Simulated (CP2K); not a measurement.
# wB97X/def2-SVP run of C3H3NO (oxazole)

What is the energy change on altering one bond length of C3H3NO (oxazole) at wB97X/def2-SVP? 

The results are computed with CP2K 2026.2.

1 further run of the same task is left out (set aside as unsound or not needed).

**Measured values to compare with.**

NIST CCCBDB quotes, for the gas: dipole moment 1.5 D.

The runs below are set against these values where they give the same quantity.

**1. The molecule**

C3H3NO: 8 atoms, total charge 0, spin state singlet. As SMILES, `c1cocn1`. Geometry: relaxed at PBE0-D4/def2-TZVP.

Bond lengths: C1–C2 1.348 Å, C2–O3 1.358 Å, O3–C4 1.344 Å, C1–N5 1.382 Å, C4–N5 1.285 Å, C1–H6 1.078 Å, C2–H7 1.076 Å, C4–H8 1.079 Å. Some angles: C1–C2–O3 107.9°, C2–C1–N5 109.0°, C2–O3–C4 104.3°, O3–C4–N5 114.7°, C1–N5–C4 104.2°, C1–C2–H7 135.2°, O3–C2–H7 117.0°, C2–C1–H6 129.0°, N5–C1–H6 122.1°, O3–C4–H8 116.9°.

**2. The energy at wB97X/def2-SVP**

Contents of job.inp:

```
&GLOBAL
  PROJECT_NAME job
  RUN_TYPE ENERGY
  PRINT_LEVEL MEDIUM
&END GLOBAL

&FORCE_EVAL
  METHOD QUICKSTEP
  &DFT
    BASIS_SET_FILE_NAME ./def2_svp.basis
    POTENTIAL_FILE_NAME POTENTIAL
    &QS
      METHOD GAPW
      EPS_DEFAULT 1.0E-10
    &END QS
    &MGRID
      CUTOFF 280
      REL_CUTOFF 50
      NGRIDS 4
    &END MGRID
    &POISSON
      PERIODIC NONE
      POISSON_SOLVER MULTIPOLE
    &END POISSON
    &SCF
      SCF_GUESS ATOMIC
      EPS_SCF 1.0E-07
      MAX_SCF 100
      ADDED_MOS 10
      &DIAGONALIZATION
        ALGORITHM STANDARD
      &END DIAGONALIZATION
      &MIXING
        METHOD DIRECT_P_MIXING
        ALPHA 0.4
      &END MIXING
    &END SCF
    &XC
      &XC_FUNCTIONAL
        &HYB_GGA_XC_WB97X
        &END HYB_GGA_XC_WB97X
      &END XC_FUNCTIONAL
      ! exact exchange
      &HF
        FRACTION 1.0
        &SCREENING
          EPS_SCHWARZ 1.0E-10
        &END SCREENING
        &INTERACTION_POTENTIAL
          POTENTIAL_TYPE MIX_CL
          SCALE_COULOMB 0.157706
          SCALE_LONGRANGE 0.842294
          OMEGA 0.3
        &END INTERACTION_POTENTIAL
        &MEMORY
          MAX_MEMORY 1050
        &END MEMORY
      &END HF
    &END XC
    ! extra output
    &PRINT
      &MOMENTS
        PERIODIC F
        REFERENCE COM
        MAX_MOMENT 1
      &END MOMENTS
      &MO ON
        ENERGIES T
        OCCUPATION_NUMBERS T
        NDIGITS 6
        &EACH
          QS_SCF 0
        &END EACH
        ADD_LAST NUMERIC
      &END MO
      &LOWDIN ON
      &END LOWDIN
      &HIRSHFELD OFF
      &END HIRSHFELD
      &MO_MOLDEN ON
        NDIGITS 8
      &END MO_MOLDEN
    &END PRINT
  &END DFT
  ! structure
  &SUBSYS
    &CELL
      ABC 10.4 10.7 8.5
      PERIODIC NONE
    &END CELL
    &COORD
      C     -0.061900     0.929600     0.395600
      C      1.003400     0.196300     0.014100
      O      0.543600    -0.991000    -0.459600
      C     -0.792200    -0.904500    -0.335200
      N     -1.214100     0.202900     0.162800
      H     -0.086300     1.920900     0.818200
      H      2.069100     0.345200     0.007300
      H     -1.369200    -1.756600    -0.659100
    &END COORD
    &TOPOLOGY
      &CENTER_COORDINATES
      &END CENTER_COORDINATES
    &END TOPOLOGY
    &KIND C
      BASIS_SET def2-SVP
      POTENTIAL ALL
      LEBEDEV_GRID 194
      RADIAL_GRID 100
    &END KIND
    &KIND O
      BASIS_SET def2-SVP
      POTENTIAL ALL
      LEBEDEV_GRID 194
      RADIAL_GRID 100
    &END KIND
    &KIND N
      BASIS_SET def2-SVP
      POTENTIAL ALL
      LEBEDEV_GRID 194
      RADIAL_GRID 100
    &END KIND
    &KIND H
      BASIS_SET def2-SVP
      POTENTIAL ALL
      LEBEDEV_GRID 194
      RADIAL_GRID 100
    &END KIND
  &END SUBSYS
&END FORCE_EVAL
```

Launch:

```console
$ OMP_NUM_THREADS=1 cp2k.psmp -i job.inp -o job.out
```

Standard output:

```text
CP2K| version string:                                       CP2K version 2026.2
[...]
 GLOBAL| Method name                                                        CP2K
[...]
 GLOBAL| Run type                                                         ENERGY
[...]
 DFT| Spin restricted Kohn-Sham (RKS) calculation                            RKS
 DFT| Multiplicity                                                             1
[...]
 DFT| Charge                                                                   0
[...]
 FUNCTIONAL| HYB_GGA_XC_WB97X:
[...]
 QS| Method:                                                                GAPW
[...]
 QS| Density cutoff [a.u.]:                                                140.0
[...]
 QS| Relative density cutoff [a.u.]:                                        25.0
[...]
                             - Atoms:                                          8
[...]
                             - Spherical basis functions:                     85
[...]
 Number of electrons:                                                         36
[...]
     1 P_Mix/Diag. 0.40E+00    3.2     0.39083278      -247.5545154915 -2.48E+02
[...]
    18 DIIS/Diag.  0.16E-06    0.9     0.00000006      -245.8240327858  0.00E+00
  *** SCF run converged in    18 steps ***
[...]
  Overlap energy of the core charge distribution:               0.00000867163271
  Self energy of the core charge distribution:               -212.27935870481494
  Core Hamiltonian energy:                                    -34.03154835800946
  Hartree energy:                                              74.73474709033421
  Exchange-correlation energy:                                 -7.83312859541197
  Hartree-Fock Exchange energy:                                -9.72708937363436
[...]
                     Mulliken Population Analysis
 #  Atom  Element  Kind  Atomic population                           Net charge
       1     C        1          6.011977                             -0.011977
       2     C        1          5.906882                              0.093118
       3     O        2          8.212740                             -0.212740
       4     C        1          5.842742                              0.157258
       5     N        3          7.169027                             -0.169027
       6     H        4          0.961404                              0.038596
       7     H        4          0.949463                              0.050537
       8     H        4          0.945765                              0.054235
 # Total charge                             36.000000                  0.000000
[...]
  Dipole moment [Debye]
    X=  0.1543840E+01 Y= -0.2269772E+00 Z= -0.1997355E+00  Total=      1.5731673
 ENERGY| Total FORCE_EVAL ( QS ) energy [hartree]           -245.824032785838625
[...]
```

Wall time 20 s (1 thread of Arm Neoverse V2, shared host); peak memory 0.57 GiB.

**3. The distorted shape at the same level**

Contents of molecule.xyz:

```xyz
8

C     -0.042380     0.136573     0.057526
C      1.022920    -0.596727    -0.323974
O      0.563120    -1.784027    -0.797674
C     -0.772680    -1.697527    -0.673274
N     -1.194580    -0.590127    -0.175274
H     -0.086300     1.920900     0.818200
H      2.088620    -0.447827    -0.330774
H     -1.349680    -2.549627    -0.997174
```

Contents of mol.inp:

```
&FORCE_EVAL
 METHOD QUICKSTEP
 &DFT
  BASIS_SET_FILE_NAME ./def2_svp.basis
  POTENTIAL_FILE_NAME POTENTIAL
  CHARGE 0
  MULTIPLICITY 1
  &QS
   METHOD GAPW
   EPS_DEFAULT 1.0E-10
  &END QS
  ! real-space grids
  &MGRID
   CUTOFF 280
   REL_CUTOFF 50
   NGRIDS 4
  &END MGRID
  &POISSON
   PERIODIC NONE
   POISSON_SOLVER MULTIPOLE
  &END POISSON
  ! SCF settings
  &SCF
   SCF_GUESS ATOMIC
   EPS_SCF 1.0E-07
   MAX_SCF 150
   ADDED_MOS 5
   &DIAGONALIZATION
    ALGORITHM STANDARD
   &END DIAGONALIZATION
   &MIXING
    METHOD DIRECT_P_MIXING
    ALPHA 0.4
   &END MIXING
  &END SCF
  ! functional
  &XC
   &XC_FUNCTIONAL
    &HYB_GGA_XC_WB97X
    &END HYB_GGA_XC_WB97X
   &END XC_FUNCTIONAL
   &HF
    FRACTION 1.0
    &SCREENING
     EPS_SCHWARZ 1.0E-10
     SCREEN_ON_INITIAL_P F
    &END SCREENING
    &INTERACTION_POTENTIAL
     POTENTIAL_TYPE MIX_CL
     SCALE_COULOMB 0.157706
     SCALE_LONGRANGE 0.842294
     OMEGA 0.3
    &END INTERACTION_POTENTIAL
    &MEMORY
     MAX_MEMORY 1050
    &END MEMORY
   &END HF
  &END XC
  ! extra output
  &PRINT
   &MOMENTS
    PERIODIC F
    REFERENCE COM
    MAX_MOMENT 1
   &END MOMENTS
   &MO ON
    ENERGIES T
    OCCUPATION_NUMBERS T
    NDIGITS 6
    &EACH
     QS_SCF 0
    &END EACH
    ADD_LAST NUMERIC
   &END MO
   &LOWDIN ON
   &END LOWDIN
   &HIRSHFELD OFF
   &END HIRSHFELD
  &END PRINT
 &END DFT
 &SUBSYS
  ! box in angstrom
  &CELL
   ABC [angstrom] 10.4 11.5 8.8
   PERIODIC NONE
  &END CELL
  &TOPOLOGY
   COORD_FILE_NAME molecule.xyz
   COORD_FILE_FORMAT XYZ
   &CENTER_COORDINATES
   &END CENTER_COORDINATES
  &END TOPOLOGY
  &KIND C
   BASIS_SET def2-SVP
   POTENTIAL ALL
   LEBEDEV_GRID 194
   RADIAL_GRID 100
  &END KIND
  &KIND O
   BASIS_SET def2-SVP
   POTENTIAL ALL
   LEBEDEV_GRID 194
   RADIAL_GRID 100
  &END KIND
  &KIND N
   BASIS_SET def2-SVP
   POTENTIAL ALL
   LEBEDEV_GRID 194
   RADIAL_GRID 100
  &END KIND
  &KIND H
   BASIS_SET def2-SVP
   POTENTIAL ALL
   LEBEDEV_GRID 194
   RADIAL_GRID 100
  &END KIND
 &END SUBSYS
&END FORCE_EVAL

&GLOBAL
 PROJECT mol
 RUN_TYPE ENERGY
 PRINT_LEVEL MEDIUM
&END GLOBAL
```

Launch:

```console
$ OMP_NUM_THREADS=1 cp2k.psmp -i mol.inp > mol.out 2>&1
```

Standard output, cut to the lines that bear on the results:

```text
CP2K| version string:                                       CP2K version 2026.2
[...]
 GLOBAL| Method name                                                        CP2K
[...]
 GLOBAL| Run type                                                         ENERGY
[...]
 DFT| Spin restricted Kohn-Sham (RKS) calculation                            RKS
 DFT| Multiplicity                                                             1
[...]
 DFT| Charge                                                                   0
[...]
 FUNCTIONAL| HYB_GGA_XC_WB97X:
[...]
 QS| Method:                                                                GAPW
[...]
 QS| Density cutoff [a.u.]:                                                140.0
[...]
 QS| Relative density cutoff [a.u.]:                                        25.0
[...]
                             - Atoms:                                          8
[...]
                             - Spherical basis functions:                     85
[...]
 Number of electrons:                                                         36
[...]
     1 P_Mix/Diag. 0.40E+00    3.3     0.38883672      -247.2422084702 -2.47E+02
[...]
    18 DIIS/Diag.  0.14E-06    1.0     0.00000008      -245.6809729248 -1.42E-13
  *** SCF run converged in    18 steps ***
[...]
  Overlap energy of the core charge distribution:               0.00000747341616
  Self energy of the core charge distribution:               -212.27935870481494
  Core Hamiltonian energy:                                    -34.42714509426705
  Hartree energy:                                              75.10394931571840
  Exchange-correlation energy:                                 -7.69468041912112
  Hartree-Fock Exchange energy:                                -9.66911320075654
[...]
                     Mulliken Population Analysis
 #  Atom  Element  Kind  Atomic population                           Net charge
       1     C        1          6.060134                             -0.060134
       2     C        1          5.921713                              0.078287
       3     O        2          8.211169                             -0.211169
       4     C        1          5.838991                              0.161009
[...]
  Dipole moment [Debye]
    X=  0.1431294E+01 Y= -0.6825049E+00 Z= -0.3912326E+00  Total=      1.6332418
 ENERGY| Total FORCE_EVAL ( QS ) energy [hartree]           -245.680972924775489
[...]
```

Run time: 21 s. Hardware: 1 thread of Arm Neoverse V2, shared host; peak memory 0.61 GiB.

**4. Results**

At wB97X/def2-SVP:

| quantity | value |
| --- | --- |
| first shape: total energy | -245.82403 Eh |
| first shape: dipole moment | 1.57 D |
| first shape: HOMO energy | -9.69 eV |
| first shape: LUMO energy | 2.33 eV |
| first shape: HOMO–LUMO gap | 12.03 eV |
| distorted shape: total energy | -245.68097 Eh |
| distorted shape: dipole moment | 1.63 D |
| distorted shape: HOMO energy | -9.89 eV |
| distorted shape: LUMO energy | 0.03 eV |
| distorted shape: HOMO–LUMO gap | 9.92 eV |
| energy change with the C1–H6 bond stretched from 1.078 to 1.940 Å | 3.893 eV |

With the C1–H6 bond stretched from 1.078 to 1.940 Å the energy rises by 3.89 eV (376 kJ/mol). The first shape isn't relaxed at this level, so the change isn't measured from a minimum. A restricted reference can't describe the breaking bond well at this length. Experiment gives 1.50 D for the dipole moment (NIST CCCBDB), so the computed value is 0.07 D (5 %) too high.
